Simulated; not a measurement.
# H2O+ (doublet): correlated methods under varied settings at angle H2–O1–H3 = 137.1°

Aim: run H2O+ (doublet) at one geometry under a spread of methods and options, and see what each costs and gives.

The runs use an electronic-structure code, Gaussian basis; the settings change from run to run.

11 further runs of the same task are left out: 3 for a mislabelled method, 5 that didn't finish, 3 set aside as unsound or not needed.

### 1 The system

The geometry derives from a PBE0/def2-TZVP stationary point (not a proven minimum). One angle is set to the value named; bond lengths are kept.

3 atoms, charge 1, spin multiplicity 2.

Atoms are counted from 1 here; the program's logs count them from 0.

Bond lengths: O1–H2 1.004 Å, O1–H3 1.004 Å. Angles: H2–O1–H3 137.1°.

### 2 CCSDT(Q) on UHF/6-31++G**

Contents of in.yaml:

```yaml
crystal:
  periodic: [false, false, false]
  atoms:
    - {symbol: O, position_ang: [0.000000, -0.041076, 0.000000]}
    - {symbol: H, position_ang: [0.000000, 0.326005, -0.934280]}
    - {symbol: H, position_ang: [0.000000, 0.326005, 0.934280]}
basis:
  gaussian: {orbitals: "6-31++G**"}
total_charge: 1
magnetization: {spin_polarized: true, initial_magnetization: 1}
correlation: {method: ccsdt_q, electrons: outside_noble_gas}
```

Launch:

```bash
> dft run in.yaml --threads 1 --pin off --events-out ev --progress --plain --max-ram 2393MiB
```

What it wrote, shortened:

```text
Functional definition: HF
  name "HF"
  cite "Fock, Z. Phys. 61, 126 (1930) doi:10.1007/BF01340294"
  parent pbe
[...]
470 factors; integrals over basis functions are off by at most 2.1e-7 eV
[...]
mean field -2057.65822858 eV, -75.6175451693 hartree, gradient 4.6e-6 eV, S^2 0.757503; 6 other end points of the search recorded, 0 dependent functions left out
determinant -2057.65822858 eV, -75.6175451693 hartree, with singles and doubles -2062.06228748 eV, -75.7793913488 hartree
determinant -2056.79938753 eV, -75.5859833429 hartree, with singles and doubles -2061.17096703 eV, -75.7466359265 hartree
1 core orbitals not correlated: weight in the atoms' cores, before any rotation towards them, 1.000 or more for the frozen orbitals, at most 0.000 for the correlated occupied ones
reference -2057.65822858 eV, -75.6175451693 hartree; 4, 3 occupied and 26, 27 virtual orbitals, 470 factors
second order -3.97153694 eV of doubles, -0.00000000 eV of singles
cycle   1  -4.28123306 eV  change   -3.1e-1 eV  update   3.9e-2
[...]
cycle  14  -4.47964257 eV  change    3.0e-7 eV  update   3.5e-7
perturbative correction -0.00505673 eV, -0.0001858313 hartree
Total energy: -2062.14292788 eV, -75.7823548288 hartree
```

Wall time 3.9 s (1 thread of Arm Neoverse V1, shared host).

From the report: ⟨S²⟩ of the determinant 0.758 (pure doublet: 0.75); correlation -4.4847 eV; T1 0.008; largest double amplitude 0.03.

### 3 CCSDT(Q) on ROHF/def2-SVPD

Contents of in.yaml:

```yaml
crystal:
  periodic: [false, false, false]
  atoms:
    - {symbol: O, position_ang: [0.000000, -0.041076, 0.000000]}
    - {symbol: H, position_ang: [0.000000, 0.326005, -0.934280]}
    - {symbol: H, position_ang: [0.000000, 0.326005, 0.934280]}
basis:
  gaussian: {orbitals: def2-SVPD}
total_charge: 1
magnetization: {spin_polarized: false, initial_magnetization: 1}
correlation: {method: ccsdt_q, electrons: outside_noble_gas, diis_vectors: 2}
```

Same command.

What it wrote, shortened:

```text
Functional definition: HF
  name "HF"
  cite "Fock, Z. Phys. 61, 126 (1930) doi:10.1007/BF01340294"
  parent pbe
[...]
588 factors; integrals over basis functions are off by at most 9.5e-8 eV
[...]
mean field -2055.89839879 eV, -75.5528726174 hartree, gradient 1.2e-6 eV, S^2 0.750000; 6 other end points of the search recorded, 0 dependent functions left out
[...]
determinant -2055.89839879 eV, -75.5528726174 hartree, with singles and doubles -2060.70086598 eV, -75.7293600314 hartree
determinant -2055.09514537 eV, -75.5233535988 hartree, with singles and doubles -2059.85176636 eV, -75.6981561961 hartree
1 core orbitals not correlated: weight in the atoms' cores, before any rotation towards them, 1.000 or more for the frozen orbitals, at most 0.000 for the correlated occupied ones
reference -2055.89839879 eV, -75.5528726174 hartree; 4, 3 occupied and 34, 35 virtual orbitals, 588 factors
second order -4.27496822 eV of doubles, -0.08751432 eV of singles
cycle   1  -4.68700480 eV  change   -3.2e-1 eV  update   4.0e-2
[...]
cycle  19  -4.89541196 eV  change   -5.7e-8 eV  update   7.8e-7
perturbative correction -0.00525575 eV, -0.0001931451 hartree
Total energy: -2060.79906649 eV, -75.7329688338 hartree
```

It took 15 s on 1 thread of Arm Neoverse V1, shared host.

From the report: correlation -4.9007 eV; T1 0.014; largest double amplitude 0.03.

### 4 MRCISD+Q(3,5)/cc-pVDZ

in.yaml, as its differences from that of step 3:

```diff
@@ -7,5 +7,6 @@
 basis:
-  gaussian: {orbitals: def2-SVPD}
+  gaussian: {orbitals: cc-pVDZ}
 total_charge: 1
 magnetization: {spin_polarized: false, initial_magnetization: 1}
-correlation: {method: ccsdt_q, electrons: outside_noble_gas, diis_vectors: 2}
+correlation: {method: fic_mrcisd_q, electrons: outside_noble_gas, active_space: {window: {electrons: 3, orbitals: 5}}}
+accuracy: high
```

Same command.

What it wrote, shortened:

```text
Functional definition: HF
  name "HF"
  cite "Fock, Z. Phys. 61, 126 (1930) doi:10.1007/BF01340294"
  parent pbe
[...]
431 factors; integrals over basis functions are off by at most 3.5e-9 eV
[...]
mean field -2057.64320566 eV, -75.6169930872 hartree, gradient 1.1e-8 eV, S^2 0.750000; 6 other end points of the search recorded, 0 dependent functions left out
reference -2057.64320566 eV, -75.6169930872 hartree; 5, 4 occupied and 19, 20 virtual orbitals, 431 factors
state -2058.52436669 eV, -75.6493751581 hartree
contracted CI cycle   1: correlation 0.00000000 eV, 0.0000000000 hartree, residual 2.14e1 eV
contracted CI cycle   2: correlation -3.60079460 eV, -0.1323267609 hartree, residual 3.79e0 eV
contracted CI cycle   3: correlation -3.73610094 eV, -0.1372991770 hartree, residual 1.05e0 eV
contracted CI cycle   4: correlation -3.74861872 eV, -0.1377591970 hartree, residual 3.45e-1 eV
[...]
contracted CI cycle   7: correlation -3.75010930 eV, -0.1378139748 hartree, residual 1.34e-2 eV
contracted CI cycle   8: correlation -3.75011176 eV, -0.1378140653 hartree, residual 5.39e-3 eV
contracted CI cycle   9: correlation -3.75011210 eV, -0.1378140779 hartree, residual 1.86e-3 eV
contracted CI cycle  10: correlation -3.75011214 eV, -0.1378140793 hartree, residual 6.18e-4 eV
contracted CI cycle  11: correlation -3.75011215 eV, -0.1378140794 hartree, residual 2.03e-4 eV
contracted CI cycle  12: correlation -3.75011215 eV, -0.1378140795 hartree, residual 6.33e-5 eV
contracted CI cycle  13: correlation -3.75011215 eV, -0.1378140795 hartree, residual 2.07e-5 eV
contracted CI cycle  14: correlation -3.75011215 eV, -0.1378140795 hartree, residual 6.93e-6 eV
contracted CI cycle  15: correlation -3.75011215 eV, -0.1378140795 hartree, residual 2.37e-6 eV
state -2058.52436669 eV, -75.6493751581 hartree; corrected -2062.41068193 eV, -75.7921946088 hartree
Total energy: -2062.41068193 eV, -75.7921946088 hartree
```

Run time: 1.2 s. Hardware: 1 thread of Arm Neoverse V1, shared host.

From the report: 26 determinants; active occupations 1.98, 1.00, 0.02, 0.00, 0.00.

### 5 CCSDT(Q)/B on ROHF/def2-mTZVP

Contents of in.yaml:

```yaml
crystal:
  periodic: [false, false, false]
  atoms:
    - {symbol: O, position_ang: [0.000000, -0.041076, 0.000000]}
    - {symbol: H, position_ang: [0.000000, 0.326005, -0.934280]}
    - {symbol: H, position_ang: [0.000000, 0.326005, 0.934280]}
basis:
  gaussian: {orbitals: def2-mTZVP, point_charges: [{charge: 1.00, position_ang: [4.384, -0.142, -0.875]}]}
total_charge: 1
magnetization: {spin_polarized: false, initial_magnetization: 1}
correlation: {method: ccsdt_q_b, electrons: outside_noble_gas}
scf: {lower_state_search: light}
output: {forces: true}
```

Launched as before.

What it wrote, shortened:

```text
Functional definition: HF
  name "HF"
  cite "Fock, Z. Phys. 61, 126 (1930) doi:10.1007/BF01340294"
  parent pbe
[...]
448 factors; integrals over basis functions are off by at most 2.2e-7 eV
[...]
mean field -2054.97623571 eV, -75.5189837494 hartree, gradient 2.6e-6 eV, S^2 0.750000; 5 other end points of the search recorded, 0 dependent functions left out
[...]
determinant -2054.97623571 eV, -75.5189837494 hartree, with singles and doubles -2059.71894773 eV, -75.6932752014 hartree
determinant -2054.16240442 eV, -75.4890760013 hartree, with singles and doubles -2058.85677241 eV, -75.6615908430 hartree
1 core orbitals not correlated: weight in the atoms' cores, before any rotation towards them, 1.000 or more for the frozen orbitals, at most 0.000 for the correlated occupied ones
reference -2054.97623571 eV, -75.5189837494 hartree; 4, 3 occupied and 25, 26 virtual orbitals, 448 factors
second order -4.23889918 eV of doubles, -0.08546777 eV of singles
cycle   1  -4.61442087 eV  change   -2.9e-1 eV  update   3.9e-2
[...]
cycle  19  -4.82565531 eV  change    3.2e-7 eV  update   2.2e-7
perturbative correction -0.00458621 eV, -0.0001685399 hartree
[...]
Total energy: -2059.80647722 eV, -75.6964918509 hartree
Atom 0 at     0.000000    -0.041076     0.000000 Å, force     0.048495    -2.451335    -0.038025 eV/Å
Atom 1 at     0.000000     0.326005    -0.934280 Å, force    -0.392322     1.261422     0.501386 eV/Å
Atom 2 at     0.000000     0.326005     0.934280 Å, force    -0.312173     1.264003    -0.349511 eV/Å
Dipole moment:    -0.030943     0.312645     0.009270 e Å
```

Run time: 30 s. Hardware: 1 thread of Arm Neoverse V1, shared host; peak memory 0.44 GiB.

From the report: correlation -4.8302 eV; T1 0.014; largest double amplitude 0.03.

### 6 All runs side by side

Where basis and cores are those of an earlier FCI/cc-pVDZ run (-2062.4117 eV), and the state is the same kind, the miss against it is given.

```tsv
level	correlated	functions	energy (eV)	from FCI (meV)	time
CCSDT(Q) on UHF/6-31++G**	outside noble gas	31	-2062.1429		3.9 s
CCSDT(Q) on ROHF/def2-SVPD	outside noble gas	39	-2060.7991		15 s
MRCISD+Q(3,5)/cc-pVDZ	outside noble gas	24	-2062.4107	1.0	1.2 s
CCSDT(Q)/B on ROHF/def2-mTZVP (beside a point charge)	outside noble gas	30	-2059.8065		30 s
```

### 7 Results

| quantity | value |
| --- | --- |
| runs | 4 |
| quickest | MRCISD+Q(3,5)/cc-pVDZ, 1.2 s |
| slowest | CCSDT(Q)/B on ROHF/def2-mTZVP (beside a point charge), 30 s |

Total energies in different bases, with other cores or another treatment of relativity can't be set against each other. CCSDT(Q)/B on ROHF/def2-mTZVP (beside a point charge) took 25 times as long as MRCISD+Q(3,5)/cc-pVDZ; the jobs differ in more than the method.
